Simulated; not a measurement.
# Structure relaxation of VIr₃

The calculation used DFT PBE, scalar-relativistic, plane waves, PAW.

The start is a database structure of VIr₃, space group P6_3/mmc (No. 194).

Input of the last, converged step (default PAW datasets):

```yaml
crystal:
  lattice:
    - [5.4626727443, 0.0, 0.0]
    - [-2.7313363721, 4.7308133691, 0.0]
    - [0.0, 0.0, 4.3514578947]
  atoms:
    - { symbol: V, position: [0.3333333333, 0.6666666667, 0.75] }
    - { symbol: V, position: [0.6666666667, 0.3333333333, 0.25] }
    - { symbol: Ir, position: [0.1679201109, 0.3358402219, 0.25] }
    - { symbol: Ir, position: [0.6641597781, 0.8320798891, 0.25] }
    - { symbol: Ir, position: [0.1679201109, 0.8320798891, 0.25] }
    - { symbol: Ir, position: [0.8320798891, 0.6641597781, 0.75] }
    - { symbol: Ir, position: [0.3358402219, 0.1679201109, 0.75] }
    - { symbol: Ir, position: [0.8320798891, 0.1679201109, 0.75] }
basis:
  ecutwfc: 420
kpoints:
  mp_grid: { grid: [12, 12, 10] }
hamiltonian:
  xc: pbe
scf:
  occupations: { method: gaussian, width: 0.1 }
output:
  forces: true
  stress: true
  eigenvalues: true
  write_density: true
  write_potential: true
  elf: true
  volumetric_format: npy
relax:
  adjacent_minimum: "off"
  f_tol: 0.01
  max_steps: 80
  cell: { stress_tol: 0.05 }
```

Launched as:

```bash
dft run input.yaml --threads 1 --pin off --max-ram 2560MiB --backend cpu --events-out ev --progress --plain --runs-dir out
```

The run took 4.5 min on 1 thread of Intel(R) Xeon(R) Platinum 8375C CPU @ 2.90GHz (Ice Lake), with other jobs on the host, peak memory 0.96 GiB.

End of the output:

```
SCF converged after 7 iterations
Free energy (F): -77440.759989 eV
Harris-Foulkes:  -77440.759989 eV  (|F-HF|=0.00e0)
Internal energy: -77440.745143 eV  (E = F + TS)
E sigma→0 (E₀):  -77440.752566 eV
Entropy (-TS):   -0.014846 eV (-1.856 meV/atom)
Fermi energy:    23.339364 eV
--- Per-component energies (eV) ---
  E_band       = -853.872929
  E_kinetic    = 4406.160865
  E_local      = -8317.846165  (includes V_loc(G=0)·N_el)
  E_nonlocal   = 338.966637
  E_hartree    = 3317.286802
  E_xc         = -1870.623085
  E_vxc        = -2133.924821  (∫ρ·V_xc dr)
  E_paw        = -57562.610005  (= ΣΔE_a)
  E_vpaw       = -1781.803907  (= ΣTr[D̂ρ^β])
  E_aug_tail   = 0.000857  (compensation charges beyond the density's cutoff)
  E_ewald      = -17752.081050
  E_smearing   = -0.014846  (= −TS)
  E_closure    = 0.000000  (closes the sum)
  Σ components = -77440.759989   (vs F -77440.759989, Δ=0.00e0)
--- Forces (eV/Å), atoms counted from 1 ---
  atom   1  V      0.00000000     0.00000000     0.00000000
  atom   2  V      0.00000000     0.00000000     0.00000000
  atom   3  Ir     0.00000000    -0.00023751     0.00000000
  atom   4  Ir     0.00020569     0.00011875     0.00000000
  atom   5  Ir    -0.00020569     0.00011875     0.00000000
  atom   6  Ir     0.00000000     0.00023751     0.00000000
  atom   7  Ir    -0.00020569    -0.00011875     0.00000000
  atom   8  Ir     0.00020569    -0.00011875     0.00000000
  max |Σ_I F_I| component: 1.39e-17 eV/Å
--- Stress (GPa, compression-positive) ---
        0.022677       0.000000       0.000000
        0.000000       0.022677       0.000000
        0.000000       0.000000       0.026017
  P = ⅓ Tr σ = 0.0238 GPa (0.238 kbar)
--- Relaxed structure (4 steps of the walk, 3 accepted, 1 SCFs on fresh bases) ---
  F+E_penalty+E_count = -77440.75998930 eV   max|allowed force component| = 2.375e-4 eV/Å   (the final SCF, on the basis selected at the relaxed cell)
  cell:  # Å, volume = 112.3740 Å³
    - [5.459076, 0.000000, 0.000000]
    - [-2.729538, 4.727699, 0.000000]
    - [0.000000, 0.000000, 4.354086]
  atoms:
    - { symbol: V, position: [0.333333, 0.666667, 0.75] }
    - { symbol: V, position: [0.666667, 0.333333, 0.25] }
    - { symbol: Ir, position: [0.167551, 0.335102, 0.25] }
    - { symbol: Ir, position: [0.664898, 0.832449, 0.25] }
    - { symbol: Ir, position: [0.167551, 0.832449, 0.25] }
    - { symbol: Ir, position: [0.832449, 0.664898, 0.75] }
    - { symbol: Ir, position: [0.335102, 0.167551, 0.75] }
    - { symbol: Ir, position: [0.832449, 0.167551, 0.75] }
```

Absolute energies hang on the potentials; compare differences alone.

The result has space group P6_3/mmc (No. 194). Around V lie 12 Ir at 2.68–2.73 Å; Ir is coordinated by 4 V at 2.68–2.73 Å and 8 Ir at 2.69–2.74 Å.

Against the elements it lies at -0.51 eV/atom. The zero of energy is the elements' standard structures at the same level; no fitted shifts are applied.

The k mesh leaves about 4 meV/atom of noise in metals. Spin–orbit coupling is left out.

Symmetry constrained the relaxation, so the result can be a saddle point.